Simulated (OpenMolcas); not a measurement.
# One shape, several levels: AlCl (SMILES [Al][Cl])

We compute a comparison of 6 runs (HF/STO-3G, B2PLYP/STO-3G, B3LYP/STO-3G, PBE/STO-3G, MP2/STO-3G, ACPF/STO-3G) of AlCl. 

Program for the calculation: OpenMolcas 26.06.

3 further runs of the same task are left out: 1 for a known fault of the program, 2 set aside as unsound or not needed.

**What is known from experiment.**

For the free AlCl molecule, ultraviolet absorption in laser-ablated gas cooled by helium puts the A¹Π(v′=0) ← X¹Σ⁺(v=0) Q branch of Al³⁵Cl, a peak of overlapping lines, at 38237.4877 ± 0.0005 cm⁻¹ [1]. Laser-induced fluorescence in a cryogenic buffer-gas beam used the same Q transitions, at a nominal wavelength of 261.5 nm [2]. A Dunham fit to the absorption data, which cover only the 0–0 and 1–1 bands, gives a minimum-to-minimum energy Tₑ of 38253.22 ± 0.02 cm⁻¹ [1]. The Q-branch peak lies about 16 cm⁻¹ below this, chiefly because the zero-point energy is smaller in the A state.

For the A state, the fit gives harmonic frequencies ωₑ of 452.54 ± 0.05 cm⁻¹ (Al³⁵Cl) and 447.19 ± 0.05 cm⁻¹ (Al³⁷Cl) [1]; anharmonicity puts the fundamentals about 11 cm⁻¹ lower. The rotational constants Bₑ are 0.24535 ± 0.00002 and 0.23958 ± 0.00002 cm⁻¹, respectively [1]. The equilibrium bond length is reported as 2.1220 Å [1], but Bₑ implies a bond about 0.002 Å longer, so the third decimal is doubtful.

For the a³Π₁ state, two experimental Tₑ values quoted from earlier work are 24593.84 and 24855.46 cm⁻¹ [1]. Their difference is close to the zero-point energy of the triplet state, so the higher value may refer to its v=0 level, counted from the ground-state minimum, rather than to its own minimum. The same two experiments give a³Π₁–a³Π₀ splittings of 65.84 and 62.36 cm⁻¹, and a³Π₂–a³Π₁ splittings of 64.16 and 64.29 cm⁻¹ [1]; the spread is thus much larger for the lower interval.

Sources

[1] "Spectroscopy on the $A^1\Pi \leftarrow X^1\Sigma^+$ Transition of Buffer-Gas Cooled AlCl" (2021, arXiv:2105.01211)
[2] "Low Duty Cycle Pulsed UV Technique for Spectroscopy of Aluminum Monochloride" (2024, arXiv:2406.03483)

This is context; the session makes no direct comparison.

### 1 The structure to begin with

The species is AlCl (2 atoms), meant as a singlet with charge 0. As SMILES, `[Al][Cl]`. The Al1–Cl2 distance was set to 3.728 Å, away from the relaxed value.

### 2 The energy at HF/STO-3G (run 1)

File test.input:

```
>>> EXPORT MOLCAS_PRINT=2

&GATEWAY
 BasLib=$CurrDir
 Coord
 2
 angstrom
 Al       0.000000       0.000000      -1.597587
 Cl       0.000000       0.000000       2.130113
 Basis=STO-3G
 Group=NoSym

&SEWARD

&SCF
 Thresholds=1e-10 1e-07 1e-07 1e-05
 PrOrbitals=1 1
```

The basis set STO-3G is read from a file made from the Basis Set Exchange's data (not shown).

The run is started by

```
$ export MOLCAS_MEM=1860
$ pymolcas test.input > test.log
```

Output:

```text
--- Start Module: gateway ---
[...]
--- Stop Module: gateway /rc=_RC_ALL_IS_WELL_ ---
--- Start Module: seward ---
[...]
      Basis functions           18
--- Stop Module: seward /rc=_RC_ALL_IS_WELL_ ---
--- Start Module: scf ---
[...]
       Convergence after   9 Iterations
[...]
::    Total SCF energy                               -693.5109336775
[...]
      Total spin, S                                     0.0000000000
[...]
      Total electronic charge=   30.000000
      Total            charge=   -0.000000
[...]
      Dipole Moment (debye):
      Origin of the operator (angstrom)=    0.0000    0.0000    0.5066
                   X= -3.2937E-16               Y=  2.1585E-16               Z= -1.6376E+01           Total=  1.6376E+01
      Quadrupole Moment (debye*angstrom):
[...]
--- Stop Module: scf /rc=_RC_ALL_IS_WELL_ ---
[...]
```

Wall time 2 s (1 thread of AMD EPYC 7R43 (Zen 3), shared host); peak memory 0.37 GiB.

### 3 The energy at B2PLYP/STO-3G (run 2)

File test.inp:

```
&GATEWAY
BasLib=$CurrDir
Coord
2
angstrom
Al       0.000000       0.000000      -1.597587
Cl       0.000000       0.000000       2.130113
Basis=STO-3G
Group=NoSym
&SEWARD
GridInput
Grid=UltraFine
End of Grid
&SCF
KSDFT=B2PLYP_SCF
Thresholds=1e-10 1e-07 1e-07 1e-05
PrOrbitals=1 1
&MBPT2
Frozen=10
```

The basis set STO-3G is read from a file made from the Basis Set Exchange's data (not shown).

The run is started by

```
$ export MOLCAS_MEM=1860
$ pymolcas test.inp > test.log
```

Output:

```text
--- Start Module: gateway ---
[...]
--- Stop Module: gateway /rc=_RC_ALL_IS_WELL_ ---
[...]
      Basis functions           18
[...]
--- Start Module: scf ---
[...]
       Convergence after   9 Iterations
[...]
::    Total KS-DFT energy                            -694.2900044219
[...]
      Total spin, S                                     0.0000000000
[...]
      Total electronic charge=   30.000000
      Total            charge=   -0.000000
[...]
      Dipole Moment (debye):
      Origin of the operator (angstrom)=    0.0000    0.0000    0.5066
                   X=  7.8034E-17               Y=  9.9503E-17               Z= -1.4440E+01           Total=  1.4440E+01
      Quadrupole Moment (debye*angstrom):
[...]
--- Stop Module: scf /rc=_RC_ALL_IS_WELL_ ---
[...]
--- Start Module: mbpt2 ---
[...]
 ###    WARNING: MP2 implementation intended for RHF references only         ###
 ###############################################################################
MBPT2 WARNING: Reference function according to RunFile:KS-DFT
I'll assume you know what you're doing and continue
WARNING!
Default frozen orbitals as non valence orbitals is overwritten by user input.
Default values:   7
[...]
       Reference weight ( Cref**2 )         =        0.93878
::    Total MBPT2 energy                             -694.3285041852
[...]
      Total MBPT2 calculations                           0.04      0.04
--- Stop Module: mbpt2 /rc=_RC_ALL_IS_WELL_ ---
[...]
```

It took 3.3 s on 1 thread of AMD EPYC 7R43 (Zen 3), shared host; peak memory 0.37 GiB.

Run 3 isn't shown in full; the table further down has it.

### 4 A single-point energy at PBE/STO-3G (run 4)

File test.inp:

```
* AlCl Kohn-Sham DFT
>>> EXPORT MOLCAS_PRINT=2

&GATEWAY
  BasLib=$CurrDir
  Coord
  2
  angstrom
  Al       0.000000       0.000000      -1.597587
  Cl       0.000000       0.000000       2.130113
  Basis=STO-3G
  Group=NoSym

&SEWARD
  GridInput
  Grid=UltraFine
  End of Grid

&SCF
  KSDFT=PBE
  Thresholds=1e-10 1e-07 1e-07 1e-05
  PrOrbitals=1 1
```

The basis set STO-3G is read from a file made from the Basis Set Exchange's data (not shown).

The run is started by

```
$ export MOLCAS_MEM=1860
$ pymolcas test.inp > test.log
```

Output:

```text
--- Start Module: gateway ---
[...]
--- Stop Module: gateway /rc=_RC_ALL_IS_WELL_ ---
--- Start Module: seward ---
[...]
      Basis functions           18
--- Stop Module: seward /rc=_RC_ALL_IS_WELL_ ---
--- Start Module: scf ---
[...]
       Convergence after  38 Iterations
[...]
::    Total KS-DFT energy                            -694.2351326579
[...]
      Total spin, S                                     0.0000000000
[...]
      Total electronic charge=   30.000000
      Total            charge=   -0.000000
[...]
      Dipole Moment (debye):
      Origin of the operator (angstrom)=    0.0000    0.0000    0.5066
                   X= -1.5811E-14               Y= -9.5587E-14               Z= -1.1630E+01           Total=  1.1630E+01
      Quadrupole Moment (debye*angstrom):
[...]
--- Stop Module: scf /rc=_RC_ALL_IS_WELL_ ---
[...]
```

Run time: 6.3 s. Hardware: 1 thread of AMD EPYC 7R43 (Zen 3), shared host; peak memory 0.37 GiB.

Run 5 isn't shown in full; the table further down has it.

### 5 The energy at ACPF/STO-3G (run 6)

File test.inp:

```
&GATEWAY
  BasLib
  $CurrDir
  Coord
  2
  angstrom
  Al       0.000000       0.000000      -1.597587
  Cl       0.000000       0.000000       2.130113
  Basis
  STO-3G
  Group
  NoSym

&SEWARD

&SCF
  Thresholds
  1e-10 1e-07 1e-07 1e-05
  PrOrbitals
  1 1

&MOTRA
  Frozen
  10

&GUGA
  Electrons
  10
  Spin
  1
  Inactive
  5
  Active
  0
  CIAll
  1

&CPF
  ACPF
```

The basis set STO-3G is read from a file made from the Basis Set Exchange's data (not shown).

The run is started by

```
$ export MOLCAS_MEM=1860
$ pymolcas test.inp > test.log
```

Output:

```text
--- Start Module: gateway ---
[...]
--- Stop Module: gateway /rc=_RC_ALL_IS_WELL_ ---
[...]
      Basis functions           18
[...]
       Convergence after   9 Iterations
[...]
::    Total SCF energy                               -693.5109336775
[...]
      Total spin, S                                     0.0000000000
[...]
      *** WARNING: Default frozen orbitals is overwritten by user input.
      *** Default values:   7
[...]
--- Start Module: guga ---
[...]
--- Stop Module: guga /rc=_RC_ALL_IS_WELL_ ---
--- Start Module: cpf ---
[...]
      Active orbitals                            0       0
[...]
      Spin quantum number                      0.0
[...]
     FINAL ACPF ENERGY        -693.55039157
     FINAL CORRELATION ENERGY   -0.03945790  REFERENCE ENERGY    -693.51093368
[...]
      Title:  ACPF natural orbitals
[...]
      Total electronic charge=   30.000000
      Total            charge=   -0.000000
[...]
      Dipole Moment (debye):
      Origin of the operator (angstrom)=    0.0000    0.0000    0.5066
                   X= -3.1444E-16               Y=  1.9145E-16               Z= -1.6485E+01           Total=  1.6485E+01
      Quadrupole Moment (debye*angstrom):
[...]
--- Stop Module: cpf /rc=_RC_ALL_IS_WELL_ ---
[...]
```

It took 2.2 s on 1 thread of AMD EPYC 7R43 (Zen 3), shared host; peak memory 0.37 GiB.

### 6 The series

| run | level | frozen core orbitals | integration grid | energy (Eh) | dipole moment (D) of the reference | HOMO energy (eV) | LUMO energy (eV) | wall time |
| --- | --- | --- | --- | --- | --- | --- | --- | --- |
| 1 | HF/STO-3G | – | – | -693.510934 | 16.38 | -2.76 | 4.76 | 2 s |
| 2 | B2PLYP/STO-3G | 10 | UltraFine | -694.300399 | 14.44 | -1.34 | 2.56 | 3.3 s |
| 3 | B3LYP/STO-3G | – | UltraFine | -694.588282 | 12.68 | -0.52 | 1.19 | 3.6 s |
| 4 | PBE/STO-3G | – | UltraFine | -694.235133 | 11.63 | 0.20 | 0.68 | 6.3 s |
| 5 | MP2/STO-3G | 10 | – | -693.533088 | 16.38 | -2.76 | 4.76 | 2 s |
| 6 | ACPF/STO-3G | 10 | – | -693.550392 | 16.38 | -2.76 | 4.76 | 2.2 s |

### 7 Summary of results

| quantity | value |
| --- | --- |
| run 6: total energy | -693.55039 Eh |
| run 6: dipole moment (mean-field density) | 16.38 D |
| run 6: HOMO energy (Hartree–Fock orbitals) | -2.76 eV |
| run 6: LUMO energy (Hartree–Fock orbitals) | 4.76 eV |
| run 6: HOMO–LUMO gap (Hartree–Fock orbitals) | 7.52 eV |
| run 6: correlation energy (10 core orbitals frozen) | -39.5 mEh |

What this shows: Below the HF energy at the same shape and in the same basis (STO-3G): MP2 -22.2 mEh; ACPF -39.5 mEh. Over runs 1, 2, 3, 4 the dipole moment (its size) runs from 11.63 D (PBE/STO-3G) to 16.38 D (HF/STO-3G). Over runs 1, 2, 3, 4 the HOMO–LUMO gap runs from 0.48 eV (PBE/STO-3G) to 7.52 eV (HF/STO-3G). Exact exchange widens orbital gaps. For B2PLYP the log adds the whole second-order term; the table takes 0.27 of it, as the functional is defined. Totals of different functionals can't be ranked against each other. In runs 1, 2, 3, 4, 5, 6 the basis is minimal, so the values are rough. All runs together took 19 s, the longest 6.3 s.
